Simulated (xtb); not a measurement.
xtb input (GFN1-xTB):

```bash
xtb mol.xyz --gfn 1 --opt tight --chrg 0 --uhf 0
```
mol.xyz:
```
5

O     -1.03161242    -0.43547658    -0.01906221
C      0.00415137     0.42058817     0.00392352
O      1.15861150     0.10574915     0.01788813
H     -0.66969788    -1.33749408    -0.02206250
H     -0.37120299     1.45178455     0.00791402
```

Output:

```
-----------------------------------------------------------
     |                   =====================                   |
     |                           x T B                           |
     |                   =====================                   |
     |                         S. Grimme                         |
     |          Mulliken Center for Theoretical Chemistry        |
     |                    University of Bonn                     |
      -----------------------------------------------------------

   xtb is free software: you can redistribute it and/or modify it under
   the terms of the GNU Lesser General Public License as published by
   the Free Software Foundation, either version 3 of the License, or
   (at your option) any later version.

   xtb is distributed in the hope that it will be useful,
   but WITHOUT ANY WARRANTY; without even the implied warranty of
   MERCHANTABILITY or FITNESS FOR A PARTICULAR PURPOSE.  See the
   GNU Lesser General Public License for more details.

   Cite this work as:
   * C. Bannwarth, E. Caldeweyher, S. Ehlert, A. Hansen, P. Pracht,
     J. Seibert, S. Spicher, S. Grimme, WIREs Comput. Mol. Sci., 2020, 11,
     e01493. DOI: 10.1002/wcms.1493

   for GFN2-xTB:
   * C. Bannwarth, S. Ehlert and S. Grimme., J. Chem. Theory Comput., 2019,
     15, 1652-1671. DOI: 10.1021/acs.jctc.8b01176
   for GFN1-xTB:
   * S. Grimme, C. Bannwarth, P. Shushkov, J. Chem. Theory Comput., 2017,
     13, 1989-2009. DOI: 10.1021/acs.jctc.7b00118
   for GFN0-xTB:
   * P. Pracht, E. Caldeweyher, S. Ehlert, S. Grimme, ChemRxiv, 2019, preprint.
     DOI: 10.26434/chemrxiv.8326202.v1
   for GFN-FF:
   * S. Spicher and S. Grimme, Angew. Chem. Int. Ed., 2020, 59, 15665-15673.
     DOI: 10.1002/anie.202004239

   for ALPB and GBSA implicit solvation:
   * S. Ehlert, M. Stahn, S. Spicher, S. Grimme, J. Chem. Theory Comput.,
     2021, 17, 4250-4261. DOI: 10.1021/acs.jctc.1c00471

   for ddCOSMO and CPCM-X implicit solvation:
   * M. Stahn, S. Ehlert, S. Grimme, J. Phys. Chem. A,
     2023, XX, XXXX-XXXX. DOI: 10.1021/acs.jpca.3c04382

   for DFT-D4:
   * E. Caldeweyher, C. Bannwarth and S. Grimme, J. Chem. Phys., 2017,
     147, 034112. DOI: 10.1063/1.4993215
   * E. Caldeweyher, S. Ehlert, A. Hansen, H. Neugebauer, S. Spicher,
     C. Bannwarth and S. Grimme, J. Chem. Phys., 2019, 150, 154122.
     DOI: 10.1063/1.5090222
   * E. Caldeweyher, J.-M. Mewes, S. Ehlert and S. Grimme, Phys. Chem. Chem. Phys.
     2020, 22, 8499-8512. DOI: 10.1039/D0CP00502A

   for sTDA-xTB:
   * S. Grimme and C. Bannwarth, J. Chem. Phys., 2016, 145, 054103.
     DOI: 10.1063/1.4959605

   in the mass-spec context:
   * V. Asgeirsson, C. Bauer and S. Grimme, Chem. Sci., 2017, 8, 4879.
[...]
 integral evaluation            ...        0 min,  0.001 sec ( 30.668%)
 iterations                     ...        0 min,  0.001 sec ( 12.248%)
 molecular gradient             ...        0 min,  0.002 sec ( 49.151%)
 printout                       ...        0 min,  0.000 sec (  3.843%)

         :::::::::::::::::::::::::::::::::::::::::::::::::::::
         ::                     SUMMARY                     ::
         :::::::::::::::::::::::::::::::::::::::::::::::::::::
         :: total energy             -12.588356646181 Eh    ::
         :: gradient norm              0.000072956897 Eh/a0 ::
         :: HOMO-LUMO gap              5.779235549866 eV    ::
         ::.................................................::
         :: SCC energy               -12.678850329828 Eh    ::
         :: -> electrostatic           0.084672218427 Eh    ::
         :: repulsion energy           0.091197689972 Eh    ::
         :: dispersion energy         -0.000704006325 Eh    ::
         :: halogen bond corr.         0.000000000000 Eh    ::
         :: add. restraining           0.000000000000 Eh    ::
         :: total charge              -0.000000000000 e     ::
         :::::::::::::::::::::::::::::::::::::::::::::::::::::

           -------------------------------------------------
          |                Property Printout                |
           -------------------------------------------------

    * Orbital Energies and Occupations

         #    Occupation            Energy/Eh            Energy/eV
      -------------------------------------------------------------
         1        2.0000           -0.8484231             -23.0868
         2        2.0000           -0.8138254             -22.1453
         3        2.0000           -0.7179800             -19.5372
         4        2.0000           -0.6547302             -17.8161
         5        2.0000           -0.6411358             -17.4462
         6        2.0000           -0.6341653             -17.2565
         7        2.0000           -0.5612221             -15.2716
         8        2.0000           -0.5479647             -14.9109
         9        2.0000           -0.4880607             -13.2808 (HOMO)
        10                         -0.2756777              -7.5016 (LUMO)
        11                         -0.1440132              -3.9188
        12                         -0.1290592              -3.5119
        13                          0.2043825               5.5615
        14                          0.2659693               7.2374
        15                          0.3327487               9.0546
        16                          0.7220237              19.6473
      -------------------------------------------------------------
                  HL-Gap            0.2123830 Eh            5.7792 eV
             Fermi-level           -0.3818692 Eh          -10.3912 eV

  Mulliken/CM5 charges         n(s)   n(p)   n(d)
     1O    -0.49571 -0.69794   1.693  4.803  0.000
     2C     0.58326  0.59582   0.964  2.453  0.000
     3O    -0.50942 -0.56452   1.716  4.793  0.000
     4H     0.38239  0.55699   0.618  0.000  0.000
     5H     0.03947  0.10965   0.961  0.000  0.000

Wiberg/Mayer (AO) data.
largest (>0.10) Wiberg bond orders for each atom

 ---------------------------------------------------------------------------
     #   Z sym  total        # sym  WBO       # sym  WBO       # sym  WBO
 ---------------------------------------------------------------------------
     1   8 O    2.127 --     2 C    1.131     4 H    0.836     3 O    0.147
     2   6 C    3.827 --     3 O    1.764     1 O    1.131     5 H    0.933
     3   8 O    1.980 --     2 C    1.764     1 O    0.147
     4   1 H    0.872 --     1 O    0.836
     5   1 H    1.009 --     2 C    0.933
 ---------------------------------------------------------------------------
Note: The following floating-point exceptions are signalling: IEEE_DENORMAL
normal termination of xtb

Topologies differ in total number of bonds
Writing topology from bond orders to xtbtopo.mol

 dipole moment from electron density (au)
     X       Y       Z
  -0.7696  -0.2086  -0.0132  total (Debye):    2.027

           -------------------------------------------------
          |                Geometry Summary                 |
           -------------------------------------------------

      molecular mass/u    :       46.0254272
   center of mass at/Å    :        0.0236254      -0.0039959       0.0003006
  moments of inertia/u·Å² :        0.6594255E+01   0.4087888E+02   0.4747313E+02
rotational constants/cm⁻¹ :        0.2556412E+01   0.4123800E+00   0.3550984E+00

 * 3 selected distances

     #   Z          #   Z                                           value/Å
     1   8 O        2   6 C                                       1.3270933 (max)
     2   6 C        3   8 O                                       1.1950515
     1   8 O        4   1 H                                       0.9719215 (min)

 * 2 distinct bonds (by element types)

   Z      Z             #   av. dist./Å        max./Å        min./Å
   1 H    8 O           1     0.9719215     0.9719215     0.9719215
   6 C    8 O           2     1.2610724     1.3270933     1.1950515

optimized geometry written to: xtbopt.xyz

           -------------------------------------------------
          | TOTAL ENERGY              -12.588356646181 Eh   |
          | GRADIENT NORM               0.000072956897 Eh/α |
          | HOMO-LUMO GAP               5.779235549866 eV   |
           -------------------------------------------------

------------------------------------------------------------------------
------------------------------------------------------------------------
 total:
 SCF:
 ANC optimizer:
```
